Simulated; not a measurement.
Band gap of CaB6-type CaB6: levels of theory against measurement

Reference value: 1 eV (measured, temperature not stated, not corrected to a static lattice; as tabulated in Wu et al. (2004), arXiv:cond-mat/0401246).

**Question.** Which of these levels comes closest to the reference?
A. rVV10
B. PBE
C. PBE0

**Answer.** C, PBE0

```tsv
level (code)	value (eV)	cell (Å³/atom)	difference (eV)
PBE	0.00	10.19	-1.00
rVV10	0.07	10.15	-0.93
PBE0	1.06 (direct)	10.10	+0.06
G0W0@PBEsol	1.49 (direct)	10.17	+0.49
```

Closest of the ranked levels: PBE0 (+0.06 eV). PBE and rVV10 both miss nearly the whole gap. Of the ranked levels only PBE0 lands within 0.3 eV. PBE gives no gap at all, against the measurement.

Density-functional gaps are differences of (generalised) Kohn–Sham levels of a static lattice; semilocal ones lie below quasiparticle gaps as a rule. Measured gaps hold zero-point and thermal shifts unless a correction is named. A gap of zero means that the bands touch or overlap; how far they overlap is not shown.  rVV10: the gap is read on the k mesh of the run alone and can be too large, so its 0.07 eV does not show that rVV10 opens a gap where PBE has none. G0W0@PBEsol is not ranked: the boron position of its cell differs from later refinements and from the relaxed ones, and the gap depends strongly on it. In that cell PBEsol itself already has a gap of 0.43 eV, so the difference of this row does not measure the level. Values are at the level's own equilibrium cell; G0W0@PBEsol at the measured cell. Cutoffs and k meshes differ between the levels. The program's density-functional and Hartree–Fock values are scalar-relativistic unless marked +SOC, with PAW data made under PBE.

Differences are worked out from the printed values.
